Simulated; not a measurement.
# P₂F (quartet): PBE, r2SCAN, PBE0, B3LYP, CAM-B3LYP over vertical spin and charge gaps and displaced geometries, cc-pVDZ, part 2 of 3

Gaussian basis; cc-pVDZ, all electrons in the functionals. Earlier steps stand in the parts before.

### 13 r2SCAN, charge 1, quintet

Input file in.yaml:

```yaml
crystal:
  periodic: [false, false, false]
  atoms:
    - {symbol: F, position_ang: [0.000000, -0.771205, 1.406859]}
    - {symbol: P, position_ang: [0.000000, 0.637627, 0.634340]}
    - {symbol: P, position_ang: [0.000000, -0.164593, -1.497266]}
basis:
  gaussian: {orbitals: cc-pVDZ}
total_charge: 1
magnetization: {spin_polarized: true, initial_magnetization: 4}
hamiltonian: {xc: {name: r2SCAN}}
output: {forces: true}
```

The run is started by

```console
$ dft run in.yaml --threads 1 --pin off --events-out ev --progress --plain --max-ram 2393MiB
```

The program printed:

```text
Functional definition: r2SCAN
  name "r2SCAN"
  cite "Furness, Kaplan, Ning, Perdew & Sun, J. Phys. Chem. Lett. 11, 8208 (2020) doi:10.1021/acs.jpclett.0c02405"
  cite "Furness, Kaplan, Ning, Perdew & Sun, J. Phys. Chem. Lett. 11, 9248 (2020) doi:10.1021/acs.jpclett.0c03077"
  parent r2scan
  parameter k0 = 0.174
  parameter k1 = 0.065
  parameter a1 = 4.9479
  exchange = r2scan_x(k0 = k0, k1 = k1, a1 = a1)
  correlation = r2scan_c
515 factors; integrals over basis functions are off by at most 1.1e-3 eV
mean field evaluation 1: about -21270.7072 eV, gradient 5.0e1 eV
mean field evaluation 2: about -21073.0779 eV, gradient 1.7e2 eV
mean field evaluation 4: about -21278.7645 eV, gradient 1.0e1 eV
mean field evaluation 8: about -21279.7404 eV, gradient 2.8e-1 eV
mean field evaluation 16: about -21279.7410 eV, gradient 2.6e-4 eV
mean field -21279.74104624 eV, -782.0160595228 hartree, gradient 5.0e-5 eV, S^2 6.008130; 0 other end points of the search recorded, 0 dependent functions left out
the calculation of the forces begins
reference -21279.74105419 eV, -782.0160598148 hartree; 21, 17 occupied and 29, 33 virtual orbitals, 515 factors
Total energy: -21279.74105419 eV, -782.0160598148 hartree
Atom 0 at     0.000000    -0.771205     1.406859 Å, force    -0.000000     0.183646     0.066314 eV/Å
Atom 1 at     0.000000     0.637627     0.634340 Å, force    -0.000000     0.139825     1.086498 eV/Å
Atom 2 at     0.000000    -0.164593    -1.497266 Å, force     0.000000    -0.323471    -1.152811 eV/Å
Dipole moment:    -0.000000     0.345852    -0.390257 e Å
```

Wall time 10 s (1 thread of Intel Xeon at 2.50GHz, shared host).

From the report: ⟨S²⟩ of the determinant 6.008 (pure quintet: 6.00).

From charge 0, quartet: +932.0 kJ/mol.

### 14 r2SCAN, displaced geometry v1

Input file in.yaml:

```yaml
crystal:
  periodic: [false, false, false]
  atoms:
    - {symbol: F, position_ang: [-0.017716, -0.781546, 1.431700]}
    - {symbol: P, position_ang: [-0.018549, 0.611144, 0.648028]}
    - {symbol: P, position_ang: [0.029415, -0.131766, -1.526191]}
basis:
  gaussian: {orbitals: cc-pVDZ}
magnetization: {spin_polarized: true, initial_magnetization: 3}
hamiltonian: {xc: {name: r2SCAN}}
```

Same command.

The program printed, shortened:

```text
Functional definition: r2SCAN
  name "r2SCAN"
  cite "Furness, Kaplan, Ning, Perdew & Sun, J. Phys. Chem. Lett. 11, 8208 (2020) doi:10.1021/acs.jpclett.0c02405"
  cite "Furness, Kaplan, Ning, Perdew & Sun, J. Phys. Chem. Lett. 11, 9248 (2020) doi:10.1021/acs.jpclett.0c03077"
  parent r2scan
[...]
515 factors; integrals over basis functions are off by at most 1.1e-3 eV
[...]
mean field -21289.38621567 eV, -782.3705129617 hartree, gradient 2.5e-5 eV, S^2 3.767421; 5 other end points of the search recorded, 0 dependent functions left out
reference -21289.38622293 eV, -782.3705132284 hartree; 21, 18 occupied and 29, 32 virtual orbitals, 515 factors
Total energy: -21289.38622293 eV, -782.3705132284 hartree
```

Run time: 15 s. Hardware: 1 thread of Intel Xeon at 2.50GHz, shared host.

From the report: ⟨S²⟩ of the determinant 3.767 (pure quartet: 3.75).

From charge 0, quartet: +1.4 kJ/mol.

### 15 r2SCAN, displaced geometry v2

Input file in.yaml:

```yaml
crystal:
  periodic: [false, false, false]
  atoms:
    - {symbol: F, position_ang: [0.096859, -0.765206, 1.401116]}
    - {symbol: P, position_ang: [-0.068015, 0.652000, 0.640191]}
    - {symbol: P, position_ang: [0.008605, -0.182644, -1.499595]}
basis:
  gaussian: {orbitals: cc-pVDZ}
magnetization: {spin_polarized: true, initial_magnetization: 3}
hamiltonian: {xc: {name: r2SCAN}}
```

Launched as before.

The program printed, shortened:

```text
Functional definition: r2SCAN
  name "r2SCAN"
  cite "Furness, Kaplan, Ning, Perdew & Sun, J. Phys. Chem. Lett. 11, 8208 (2020) doi:10.1021/acs.jpclett.0c02405"
  cite "Furness, Kaplan, Ning, Perdew & Sun, J. Phys. Chem. Lett. 11, 9248 (2020) doi:10.1021/acs.jpclett.0c03077"
  parent r2scan
[...]
516 factors; integrals over basis functions are off by at most 1.1e-3 eV
[...]
mean field -21289.42164902 eV, -782.3718151131 hartree, gradient 1.8e-5 eV, S^2 3.767190; 4 other end points of the search recorded, 0 dependent functions left out
reference -21289.42165630 eV, -782.3718153809 hartree; 21, 18 occupied and 29, 32 virtual orbitals, 516 factors
Total energy: -21289.42165630 eV, -782.3718153809 hartree
```

Wall time 12 s (1 thread of Intel Xeon at 2.50GHz, shared host).

From the report: ⟨S²⟩ of the determinant 3.767 (pure quartet: 3.75).

From charge 0, quartet: -2.0 kJ/mol.

### 16 PBE0, charge 0, quartet

Input file in.yaml:

```yaml
crystal:
  periodic: [false, false, false]
  atoms:
    - {symbol: F, position_ang: [0.000000, -0.771205, 1.406859]}
    - {symbol: P, position_ang: [0.000000, 0.637627, 0.634340]}
    - {symbol: P, position_ang: [0.000000, -0.164593, -1.497266]}
basis:
  gaussian: {orbitals: cc-pVDZ}
magnetization: {spin_polarized: true, initial_magnetization: 3}
hamiltonian: {xc: {name: PBE0}}
output: {forces: true, orbitals: {seedname: orbitals}}
```

Launched as before.

The program printed:

```text
Functional definition: PBE0
  name "PBE0"
  cite "Adamo & Barone, J. Chem. Phys. 110, 6158 (1999) doi:10.1063/1.478522"
  cite "Perdew, Burke & Ernzerhof, Phys. Rev. Lett. 77, 3865 (1996) doi:10.1103/PhysRevLett.77.3865"
  parent pbe
  parameter a = 0.25
  parameter kappa = 0.804
  parameter beta = 0.06672455060314922
  exchange = (1 - a)*pbe_x(kappa = kappa, mu = beta*pi^2/3) + a*exact_x
  correlation = pbe_c(beta = beta)
515 factors; integrals over basis functions are off by at most 1.1e-3 eV
mean field evaluation 1: about -21281.4040 eV, gradient 1.6e1 eV
mean field evaluation 2: about -21280.1333 eV, gradient 2.6e1 eV
mean field evaluation 4: about -21282.2683 eV, gradient 4.5e-1 eV
mean field evaluation 8: about -21282.3682 eV, gradient 9.5e-2 eV
mean field evaluation 16: about -21282.3683 eV, gradient 4.0e-4 eV
mean field -21282.36833174 eV, -782.1126104842 hartree, gradient 2.6e-5 eV, S^2 3.762788; 1 other end points of the search recorded, 0 dependent functions left out
the calculation of the forces begins
reference -21282.36835255 eV, -782.1126112486 hartree; 21, 18 occupied and 29, 32 virtual orbitals, 515 factors
Total energy: -21282.36835255 eV, -782.1126112486 hartree
Atom 0 at     0.000000    -0.771205     1.406859 Å, force     0.000000    -1.332657     0.708325 eV/Å
Atom 1 at     0.000000     0.637627     0.634340 Å, force    -0.000000     1.445084    -0.448970 eV/Å
Atom 2 at     0.000000    -0.164593    -1.497266 Å, force     0.000000    -0.112427    -0.259355 eV/Å
Dipole moment:    -0.000000     0.155132    -0.100149 e Å
```

It took 6 s on 1 thread of Intel Xeon at 2.50GHz, shared host.

From the report: ⟨S²⟩ of the determinant 3.763 (pure quartet: 3.75).

### 17 PBE0, charge 0, doublet

Edit in.yaml of step 16 so:

```diff
@@ -8,4 +8,4 @@
   gaussian: {orbitals: cc-pVDZ}
-magnetization: {spin_polarized: true, initial_magnetization: 3}
+magnetization: {spin_polarized: true, initial_magnetization: 1}
 hamiltonian: {xc: {name: PBE0}}
-output: {forces: true, orbitals: {seedname: orbitals}}
+output: {orbitals: {seedname: orbitals}}
```

The command is unchanged.

The program printed, shortened:

```text
Functional definition: PBE0
  name "PBE0"
  cite "Adamo & Barone, J. Chem. Phys. 110, 6158 (1999) doi:10.1063/1.478522"
  cite "Perdew, Burke & Ernzerhof, Phys. Rev. Lett. 77, 3865 (1996) doi:10.1103/PhysRevLett.77.3865"
  parent pbe
[...]
515 factors; integrals over basis functions are off by at most 1.1e-3 eV
[...]
mean field -21283.34205811 eV, -782.1483942680 hartree, gradient 2.3e-5 eV, S^2 1.106039; 2 other end points of the search recorded, 0 dependent functions left out
reference -21283.34207753 eV, -782.1483949819 hartree; 20, 19 occupied and 30, 31 virtual orbitals, 515 factors
Total energy: -21283.34207753 eV, -782.1483949819 hartree
```

Run time: 9.5 s. Hardware: 1 thread of Intel Xeon at 2.50GHz, shared host.

From the report: ⟨S²⟩ of the determinant 1.106 (pure doublet: 0.75).

From charge 0, quartet: -94.0 kJ/mol.

### 18 PBE0, charge 0, sextet

Edit in.yaml of step 17 so:

```diff
@@ -8,4 +8,4 @@
   gaussian: {orbitals: cc-pVDZ}
-magnetization: {spin_polarized: true, initial_magnetization: 1}
+magnetization: {spin_polarized: true, initial_magnetization: 5}
 hamiltonian: {xc: {name: PBE0}}
-output: {orbitals: {seedname: orbitals}}
+output: {forces: true, orbitals: {seedname: orbitals}}
```

Same command.

The program printed:

```text
Functional definition: PBE0
  name "PBE0"
  cite "Adamo & Barone, J. Chem. Phys. 110, 6158 (1999) doi:10.1063/1.478522"
  cite "Perdew, Burke & Ernzerhof, Phys. Rev. Lett. 77, 3865 (1996) doi:10.1103/PhysRevLett.77.3865"
  parent pbe
  parameter a = 0.25
  parameter kappa = 0.804
  parameter beta = 0.06672455060314922
  exchange = (1 - a)*pbe_x(kappa = kappa, mu = beta*pi^2/3) + a*exact_x
  correlation = pbe_c(beta = beta)
516 factors; integrals over basis functions are off by at most 1.1e-3 eV
mean field evaluation 1: about -21276.7569 eV, gradient 1.4e1 eV
mean field evaluation 2: about -21275.4174 eV, gradient 2.6e1 eV
mean field evaluation 4: about -21277.8388 eV, gradient 1.3e0 eV
mean field evaluation 8: about -21278.0474 eV, gradient 2.6e-1 eV
mean field evaluation 16: about -21278.0588 eV, gradient 3.9e-3 eV
mean field evaluation 32: about -21277.9257 eV, gradient 1.3e0 eV
mean field -21278.05875315 eV, -781.9542363921 hartree, gradient 8.8e-6 eV, S^2 8.752369; 2 other end points of the search recorded, 0 dependent functions left out
the calculation of the forces begins
reference -21278.05877555 eV, -781.9542372153 hartree; 22, 17 occupied and 28, 33 virtual orbitals, 516 factors
Total energy: -21278.05877555 eV, -781.9542372153 hartree
Atom 0 at     0.000000    -0.771205     1.406859 Å, force     0.000000    -1.643197    -0.296692 eV/Å
Atom 1 at     0.000000     0.637627     0.634340 Å, force    -0.000000     4.233677     5.076540 eV/Å
Atom 2 at     0.000000    -0.164593    -1.497266 Å, force     0.000000    -2.590480    -4.779848 eV/Å
Dipole moment:    -0.000000     0.165124    -0.175210 e Å
```

It took 7 s on 1 thread of Intel Xeon at 2.50GHz, shared host.

From the report: ⟨S²⟩ of the determinant 8.752 (pure sextet: 8.75).

From charge 0, quartet: +415.8 kJ/mol.

### 19 PBE0, charge 1, triplet

Edit in.yaml of step 18 so:

```diff
@@ -8,4 +8,5 @@
   gaussian: {orbitals: cc-pVDZ}
-magnetization: {spin_polarized: true, initial_magnetization: 5}
+total_charge: 1
+magnetization: {spin_polarized: true, initial_magnetization: 2}
 hamiltonian: {xc: {name: PBE0}}
-output: {forces: true, orbitals: {seedname: orbitals}}
+output: {orbitals: {seedname: orbitals}}
```

Launched as before.

The program printed, shortened:

```text
Functional definition: PBE0
  name "PBE0"
  cite "Adamo & Barone, J. Chem. Phys. 110, 6158 (1999) doi:10.1063/1.478522"
  cite "Perdew, Burke & Ernzerhof, Phys. Rev. Lett. 77, 3865 (1996) doi:10.1103/PhysRevLett.77.3865"
  parent pbe
[...]
515 factors; integrals over basis functions are off by at most 1.1e-3 eV
[...]
mean field -21274.02064466 eV, -781.8058386422 hartree, gradient 2.6e-5 eV, S^2 2.007090; 2 other end points of the search recorded, 0 dependent functions left out
reference -21274.02066253 eV, -781.8058392989 hartree; 20, 18 occupied and 30, 32 virtual orbitals, 515 factors
Total energy: -21274.02066253 eV, -781.8058392989 hartree
```

It took 4.8 s on 1 thread of Intel Xeon at 2.50GHz, shared host.

From the report: ⟨S²⟩ of the determinant 2.007 (pure triplet: 2.00).

From charge 0, quartet: +805.4 kJ/mol.

### 20 PBE0, charge 1, quintet

Edit in.yaml of step 19 so:

```diff
@@ -9,4 +9,4 @@
 total_charge: 1
-magnetization: {spin_polarized: true, initial_magnetization: 2}
+magnetization: {spin_polarized: true, initial_magnetization: 4}
 hamiltonian: {xc: {name: PBE0}}
-output: {orbitals: {seedname: orbitals}}
+output: {forces: true, orbitals: {seedname: orbitals}}
```

The command is unchanged.

The program printed:

```text
Functional definition: PBE0
  name "PBE0"
  cite "Adamo & Barone, J. Chem. Phys. 110, 6158 (1999) doi:10.1063/1.478522"
  cite "Perdew, Burke & Ernzerhof, Phys. Rev. Lett. 77, 3865 (1996) doi:10.1103/PhysRevLett.77.3865"
  parent pbe
  parameter a = 0.25
  parameter kappa = 0.804
  parameter beta = 0.06672455060314922
  exchange = (1 - a)*pbe_x(kappa = kappa, mu = beta*pi^2/3) + a*exact_x
  correlation = pbe_c(beta = beta)
515 factors; integrals over basis functions are off by at most 1.1e-3 eV
mean field evaluation 1: about -21264.5315 eV, gradient 4.7e1 eV
mean field evaluation 2: about -21152.2159 eV, gradient 1.5e2 eV
mean field evaluation 4: about -21272.4571 eV, gradient 3.8e0 eV
mean field evaluation 8: about -21272.6635 eV, gradient 1.8e-1 eV
mean field evaluation 16: about -21272.6638 eV, gradient 4.3e-4 eV
mean field -21272.66379775 eV, -781.7559754379 hartree, gradient 3.4e-5 eV, S^2 6.006587; 0 other end points of the search recorded, 0 dependent functions left out
the calculation of the forces begins
reference -21272.66381772 eV, -781.7559761719 hartree; 21, 17 occupied and 29, 33 virtual orbitals, 515 factors
Total energy: -21272.66381772 eV, -781.7559761719 hartree
Atom 0 at     0.000000    -0.771205     1.406859 Å, force     0.000000     0.435909    -0.083796 eV/Å
Atom 1 at     0.000000     0.637627     0.634340 Å, force    -0.000000    -0.080754     1.300106 eV/Å
Atom 2 at     0.000000    -0.164593    -1.497266 Å, force     0.000000    -0.355155    -1.216309 eV/Å
Dipole moment:    -0.000000     0.364780    -0.414573 e Å
```

Run time: 7 s. Hardware: 1 thread of Intel Xeon at 2.50GHz, shared host.

From the report: ⟨S²⟩ of the determinant 6.007 (pure quintet: 6.00).

From charge 0, quartet: +936.3 kJ/mol.

### 21 PBE0, displaced geometry v1

Input file in.yaml:

```yaml
crystal:
  periodic: [false, false, false]
  atoms:
    - {symbol: F, position_ang: [-0.017716, -0.781546, 1.431700]}
    - {symbol: P, position_ang: [-0.018549, 0.611144, 0.648028]}
    - {symbol: P, position_ang: [0.029415, -0.131766, -1.526191]}
basis:
  gaussian: {orbitals: cc-pVDZ}
magnetization: {spin_polarized: true, initial_magnetization: 3}
hamiltonian: {xc: {name: PBE0}}
output: {orbitals: {seedname: orbitals}}
```

Same command.

The program printed, shortened:

```text
Functional definition: PBE0
  name "PBE0"
  cite "Adamo & Barone, J. Chem. Phys. 110, 6158 (1999) doi:10.1063/1.478522"
  cite "Perdew, Burke & Ernzerhof, Phys. Rev. Lett. 77, 3865 (1996) doi:10.1103/PhysRevLett.77.3865"
  parent pbe
[...]
515 factors; integrals over basis functions are off by at most 1.1e-3 eV
[...]
mean field -21282.35321796 eV, -782.1120550631 hartree, gradient 5.0e-5 eV, S^2 3.762911; 1 other end points of the search recorded, 0 dependent functions left out
reference -21282.35323879 eV, -782.1120558283 hartree; 21, 18 occupied and 29, 32 virtual orbitals, 515 factors
Total energy: -21282.35323879 eV, -782.1120558283 hartree
```

It took 7 s on 1 thread of Intel Xeon at 2.50GHz, shared host.

From the report: ⟨S²⟩ of the determinant 3.763 (pure quartet: 3.75).

From charge 0, quartet: +1.5 kJ/mol.

### 22 PBE0, displaced geometry v2

Input file in.yaml:

```yaml
crystal:
  periodic: [false, false, false]
  atoms:
    - {symbol: F, position_ang: [0.096859, -0.765206, 1.401116]}
    - {symbol: P, position_ang: [-0.068015, 0.652000, 0.640191]}
    - {symbol: P, position_ang: [0.008605, -0.182644, -1.499595]}
basis:
  gaussian: {orbitals: cc-pVDZ}
magnetization: {spin_polarized: true, initial_magnetization: 3}
hamiltonian: {xc: {name: PBE0}}
output: {orbitals: {seedname: orbitals}}
```

Same command.

The program printed, shortened:

```text
Functional definition: PBE0
  name "PBE0"
  cite "Adamo & Barone, J. Chem. Phys. 110, 6158 (1999) doi:10.1063/1.478522"
  cite "Perdew, Burke & Ernzerhof, Phys. Rev. Lett. 77, 3865 (1996) doi:10.1103/PhysRevLett.77.3865"
  parent pbe
[...]
516 factors; integrals over basis functions are off by at most 1.1e-3 eV
[...]
mean field -21282.38518647 eV, -782.1132298841 hartree, gradient 7.6e-6 eV, S^2 3.762729; 1 other end points of the search recorded, 0 dependent functions left out
reference -21282.38520731 eV, -782.1132306497 hartree; 21, 18 occupied and 29, 32 virtual orbitals, 516 factors
Total energy: -21282.38520731 eV, -782.1132306497 hartree
```

Run time: 5.5 s. Hardware: 1 thread of Intel Xeon at 2.50GHz, shared host.

From the report: ⟨S²⟩ of the determinant 3.763 (pure quartet: 3.75).

From charge 0, quartet: -1.6 kJ/mol.

(Continued in part 3 of 3.)
